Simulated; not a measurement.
# SiP+ (singlet): from Hartree-Fock to the top rungs at distance Si1–P2 = 3.127 Å, cc-pVDZ, part 2 of 2

Gaussian basis; cc-pVDZ, core rule «outside noble gas», up to 10 orbitals frozen. The steps go on from the part before.

## (11) CASSCF and MRCISD+Q, 2 electrons in 2 orbitals

The input, in.yaml:

```yaml
crystal:
  periodic: [false, false, false]
  atoms:
    - {symbol: Si, position_ang: [0.000000, 0.000000, 0.000000]}
    - {symbol: P, position_ang: [0.000000, 0.000000, 3.127000]}
basis:
  gaussian: {orbitals: cc-pVDZ}
total_charge: 1
correlation: {method: fic_mrcisd_q, electrons: outside_noble_gas, active_space: {window: {electrons: 2, orbitals: 2}}}
```

Command:

```
$ dft run in.yaml --threads 1 --pin off --events-out ev --progress --plain --max-ram 3968MiB --backend cpu
```

Output, cut to the lines that bear on the results:

```text
Functional definition: HF
  name "HF"
  cite "Fock, Z. Phys. 61, 126 (1930) doi:10.1007/BF01340294"
  parent pbe
[...]
377 factors; integrals over basis functions are off by at most 9.5e-4 eV
[...]
mean field -17121.06902465 eV, -629.1876815786 hartree, gradient 1.7e-6 eV, S^2 0.000000; 3 other end points of the search recorded, 0 dependent functions left out; unrestricted orbitals would lower it
reference -17121.06902465 eV, -629.1876815786 hartree; 14, 14 occupied and 22, 22 virtual orbitals, 377 factors
state -17121.98839148 eV, -629.2214676863 hartree
contracted CI cycle   1: correlation 0.00000000 eV, 0.0000000000 hartree, residual 1.24e1 eV
contracted CI cycle   2: correlation -3.87315474 eV, -0.1423358113 hartree, residual 2.42e0 eV
contracted CI cycle   3: correlation -4.05908057 eV, -0.1491684595 hartree, residual 1.14e0 eV
contracted CI cycle   4: correlation -4.11021323 eV, -0.1510475503 hartree, residual 5.35e-1 eV
[...]
contracted CI cycle   9: correlation -4.49427706 eV, -0.1651616355 hartree, residual 9.38e-3 eV
contracted CI cycle  10: correlation -4.49428001 eV, -0.1651617441 hartree, residual 4.15e-3 eV
contracted CI cycle  11: correlation -4.49428073 eV, -0.1651617704 hartree, residual 1.98e-3 eV
contracted CI cycle  12: correlation -4.49428087 eV, -0.1651617757 hartree, residual 7.34e-4 eV
contracted CI cycle  13: correlation -4.49428089 eV, -0.1651617763 hartree, residual 2.87e-4 eV
state -17121.68118426 eV, -629.2101780293 hartree; corrected -17127.05248134 eV, -629.4075695560 hartree
state -17121.68118426 eV, -629.2101780293 hartree; corrected -17127.05248134 eV, -629.4075695560 hartree
the orbitals are reached from a further start. From the first start the search ends at -17121.98837863 eV, -629.2214672143 hartree
WARN: the results are in doubt because another end's mean lies 0.307 eV lower, and its corrected mean 0.226 eV higher
Total energy: -17127.05248134 eV, -629.4075695560 hartree
In doubt: another end's mean lies 0.307 eV lower, and its corrected mean 0.226 eV higher
```

Wall time 1 s (1 thread of AMD EPYC 7R13, shared host).

From the report: 2 determinants; active occupations 1.00, 1.00. Mind the lines of doubt at the end of the log.

## (12) CASSCF and NEVPT2, 2 electrons in 2 orbitals

Edit in.yaml of step 11 so:

```diff
@@ -8,2 +8,2 @@
 total_charge: 1
-correlation: {method: fic_mrcisd_q, electrons: outside_noble_gas, active_space: {window: {electrons: 2, orbitals: 2}}}
+correlation: {method: sc_nevpt2, electrons: outside_noble_gas, active_space: {window: {electrons: 2, orbitals: 2}}}
```

Same command.

Output, cut to the lines that bear on the results:

```text
Functional definition: HF
  name "HF"
  cite "Fock, Z. Phys. 61, 126 (1930) doi:10.1007/BF01340294"
  parent pbe
[...]
377 factors; integrals over basis functions are off by at most 9.5e-4 eV
[...]
mean field -17121.06902465 eV, -629.1876815786 hartree, gradient 1.7e-6 eV, S^2 0.000000; 3 other end points of the search recorded, 0 dependent functions left out; unrestricted orbitals would lower it
reference -17121.06902465 eV, -629.1876815786 hartree; 14, 14 occupied and 22, 22 virtual orbitals, 377 factors
state -17121.98839148 eV, -629.2214676863 hartree
state -17121.98839148 eV, -629.2214676863 hartree; corrected -17125.31500427 eV, -629.3437184516 hartree
state -17121.68118426 eV, -629.2101780293 hartree
state -17121.68118426 eV, -629.2101780293 hartree; corrected -17125.45167132 eV, -629.3487408729 hartree
state -17121.68118426 eV, -629.2101780293 hartree; corrected -17125.45167132 eV, -629.3487408729 hartree
the orbitals are reached from a further start. From the first start the search ends at -17121.98837863 eV, -629.2214672143 hartree
WARN: the results are in doubt because another end's mean lies 0.307 eV lower, and its corrected mean 0.137 eV higher
Total energy: -17125.45167132 eV, -629.3487408729 hartree
In doubt: another end's mean lies 0.307 eV lower, and its corrected mean 0.137 eV higher
```

It took 0.89 s on 1 thread of AMD EPYC 7R13, shared host.

From the report: 2 determinants; active occupations 1.00, 1.00. Mind the lines of doubt at the end of the log.

## (13) CASSCF and MRCISD+Q, 8 electrons in 8 orbitals

The input, in.yaml:

```yaml
crystal:
  periodic: [false, false, false]
  atoms:
    - {symbol: Si, position_ang: [0.000000, 0.000000, 0.000000]}
    - {symbol: P, position_ang: [0.000000, 0.000000, 3.127000]}
basis:
  gaussian: {orbitals: cc-pVDZ}
total_charge: 1
correlation: {method: fic_mrcisd_q, electrons: outside_noble_gas, active_space: {window: {electrons: 8, orbitals: 8}, shells: [{species: P, l: s, shell: 3}, {species: P, l: p, shell: 3}, {species: Si, l: s, shell: 3}, {species: Si, l: p, shell: 3}]}}
```

Same command.

Output, cut to the lines that bear on the results:

```text
Functional definition: HF
  name "HF"
  cite "Fock, Z. Phys. 61, 126 (1930) doi:10.1007/BF01340294"
  parent pbe
[...]
654 factors; integrals over basis functions are off by at most 1.1e-7 eV
[...]
mean field -17121.06903580 eV, -629.1876819882 hartree, gradient 1.9e-6 eV, S^2 0.000000; 3 other end points of the search recorded, 0 dependent functions left out; unrestricted orbitals would lower it
reference -17121.06903580 eV, -629.1876819882 hartree; 14, 14 occupied and 22, 22 virtual orbitals, 654 factors
state -17124.00895992 eV, -629.2957222069 hartree
contracted CI cycle   1: correlation 0.00000000 eV, 0.0000000000 hartree, residual 1.07e1 eV
contracted CI cycle   2: correlation -2.80389792 eV, -0.1030413481 hartree, residual 2.42e0 eV
contracted CI cycle   3: correlation -2.93417695 eV, -0.1078290142 hartree, residual 5.25e-1 eV
contracted CI cycle   4: correlation -2.94032028 eV, -0.1080547774 hartree, residual 1.43e-1 eV
contracted CI cycle   5: correlation -2.94081127 eV, -0.1080728208 hartree, residual 4.33e-2 eV
contracted CI cycle   6: correlation -2.94085949 eV, -0.1080745928 hartree, residual 1.31e-2 eV
contracted CI cycle   7: correlation -2.94086377 eV, -0.1080747500 hartree, residual 4.09e-3 eV
contracted CI cycle   8: correlation -2.94086416 eV, -0.1080747646 hartree, residual 1.11e-3 eV
state -17124.00895992 eV, -629.2957222069 hartree; corrected -17127.18780916 eV, -629.4125427617 hartree
Total energy: -17127.18780916 eV, -629.4125427617 hartree
Checks for a lower state left out: starts, orbital_swaps
```

Run time: 3.8 s. Hardware: 1 thread of AMD EPYC 7R13, shared host.

From the report: 1,284 determinants; active occupations 1.97, 1.94, 1.86, 1.65, 0.35, 0.12, 0.05, 0.05.

## (14) CASSCF and NEVPT2, 8 electrons in 8 orbitals

The input, in.yaml:

```yaml
crystal:
  periodic: [false, false, false]
  atoms:
    - {symbol: Si, position_ang: [0.000000, 0.000000, 0.000000]}
    - {symbol: P, position_ang: [0.000000, 0.000000, 3.127000]}
basis:
  gaussian: {orbitals: cc-pVDZ}
total_charge: 1
correlation: {method: sc_nevpt2, electrons: outside_noble_gas, active_space: {window: {electrons: 8, orbitals: 8}, shells: [{species: P, l: s, shell: 3}, {species: P, l: p, shell: 3}, {species: Si, l: s, shell: 3}, {species: Si, l: p, shell: 3}]}}
```

The command is unchanged.

Output, cut to the lines that bear on the results:

```text
Functional definition: HF
  name "HF"
  cite "Fock, Z. Phys. 61, 126 (1930) doi:10.1007/BF01340294"
  parent pbe
[...]
654 factors; integrals over basis functions are off by at most 1.1e-7 eV
[...]
mean field -17121.06903580 eV, -629.1876819882 hartree, gradient 1.9e-6 eV, S^2 0.000000; 3 other end points of the search recorded, 0 dependent functions left out; unrestricted orbitals would lower it
reference -17121.06903580 eV, -629.1876819882 hartree; 14, 14 occupied and 22, 22 virtual orbitals, 654 factors
state -17124.00895992 eV, -629.2957222069 hartree
state -17124.00895992 eV, -629.2957222069 hartree; corrected -17126.33797359 eV, -629.3813118805 hartree
Total energy: -17126.33797359 eV, -629.3813118805 hartree
Checks for a lower state left out: starts, orbital_swaps
```

Run time: 3 s. Hardware: 1 thread of AMD EPYC 7R13, shared host.

From the report: 1,284 determinants; active occupations 1.97, 1.94, 1.86, 1.65, 0.35, 0.12, 0.05, 0.05.

## (15) Full CI

The input, in.yaml:

```yaml
crystal:
  periodic: [false, false, false]
  atoms:
    - {symbol: Si, position_ang: [0.000000, 0.000000, 0.000000]}
    - {symbol: P, position_ang: [0.000000, 0.000000, 3.127000]}
basis:
  gaussian: {orbitals: cc-pVDZ}
total_charge: 1
correlation: {method: fci, electrons: outside_noble_gas}
```

Command:

```
$ dft run in.yaml --threads 2 --pin off --events-out ev --progress --plain --max-ram 23808MiB --backend cuda --devices 0, --max-vram 18GiB
```

Output, cut to the lines that bear on the results:

```text
Functional definition: HF
  name "HF"
  cite "Fock, Z. Phys. 61, 126 (1930) doi:10.1007/BF01340294"
  parent pbe
[...]
654 factors; integrals over basis functions are off by at most 1.1e-7 eV
[...]
mean field -17121.06903580 eV, -629.1876819882 hartree, gradient 1.9e-6 eV, S^2 0.000000; 3 other end points of the search recorded, 0 dependent functions left out; unrestricted orbitals would lower it
[...]
unrestricted determinant -17123.36975850 eV, -629.2722319879 hartree, S^2 2.0431
10 core orbitals not correlated: weight in the atoms' cores, before any rotation towards them, 1.000 or more for the frozen orbitals, at most 0.000 for the correlated occupied ones
reference -17121.06903580 eV, -629.1876819882 hartree; 4, 4 occupied and 22, 22 virtual orbitals, 654 factors
state -17127.30199617 eV, -629.4167390571 hartree
Total energy: -17127.30199617 eV, -629.4167390571 hartree
```

It took 15 s on 1 × H100 (card shared with other runs) with 2 threads of AMD EPYC 7R13, shared host; peak host memory 0.79 GiB.

From the report: 55,883,796 determinants, symmetry A1.

## (16) Natural occupations

Natural occupations of the FCI state about the gap (report; correlated orbitals 1 to 10): 1.939, 1.909, 1.782, 0.884, 0.835, 0.183, 0.173, 0.172, 0.013, 0.013. The count of effectively unpaired electrons, Σ n²(2 − n)², is 2.43; a single determinant of this spin has 0.

## (17) The ladder

The yardstick is full CI for this spin, exact in this basis with these frozen cores. Rows without a time are mean-field rows or come out of runs for another level: lower rungs of the coupled-cluster runs, CASSCF and MRCISD of the multireference runs, or the Hartree-Fock search.

Differences are taken before rounding.

```tsv
method	energy from the lowest RHF (kJ/mol)	from FCI (kJ/mol)	time
RHF	0.0	+601.4	
RMP2	-373.0	+228.4	
CISD	-456.6	+144.8	0.76 s
RCCSD	-524.3	+77.1	
RCCSD(T)	-574.4	+26.9	2.8 s
BCCD(T)	-575.2	+26.2	3.1 s
RCCSDT	-586.8	+14.5	
RCCSDT(Q)	-637.6	-36.2	5.5 s
RCCSDTQ	-600.6	+0.8	8 s (GPU)
FCI	-601.4	0	15 s (GPU)
```

Some runs used a GPU and others CPU threads alone; cost is compared among the CPU runs only.

Among the levels timed on like hardware, those that no quicker one beats, quickest first: CISD (0.76 s, +144.8 kJ/mol); RCCSD(T) (2.8 s, +26.9 kJ/mol); BCCD(T) (3.1 s, +26.2 kJ/mol).

Left out of the table: CASSCF pair, NEVPT2 pair, MRCISD pair, MRCISD+Q pair, CASSCF valence, NEVPT2 valence, MRCISD valence, MRCISD+Q valence (the active space lost an orbital or holds another state than full CI finds).

Left out of the table: UHF, UMP2, UCCSD, UCCSD(T), UCCSDT, UCCSDT(Q), UCCSDTQ (another determinant or state than the rows shown). UCCSDT(Q) lies 0.90 eV below the table's zero, so the state tabled may not be the lowest.

The program flags RCCSD(T), RCCSDT(Q), RCCSDTQ as in doubt (see the logs), so those rows may rest on another solution.

## (18) Outcome

The summary covers parts 1 to 2.

```
                         quantity          value
          FCI from the RHF energy     -6.2330 eV
                    RMP2 from FCI  +228.4 kJ/mol
                   RCCSD from FCI   +77.1 kJ/mol
                RCCSD(T) from FCI   +26.9 kJ/mol
               RCCSDT(Q) from FCI   -36.2 kJ/mol
levels within 1 kcal/mol (43 meV)        RCCSDTQ
                    T1 diagnostic          0.138
   effectively unpaired electrons           2.43
```

What this shows: RCCSD(T) lands +26.9 kJ/mol from the yardstick (4.5 % of the correlation energy). RCCSDT(Q) falls below full CI, which methods that aren't variational can do. With 2.4 effectively unpaired electrons against 0 the state is strongly multireference. These misses are within one basis, not against nature.


For cost: BCCD(T) gets within 26.2 kJ/mol in 3.1 s; the quickest level in the cost chart, CISD, takes 0.76 s and misses by 144.8 kJ/mol.
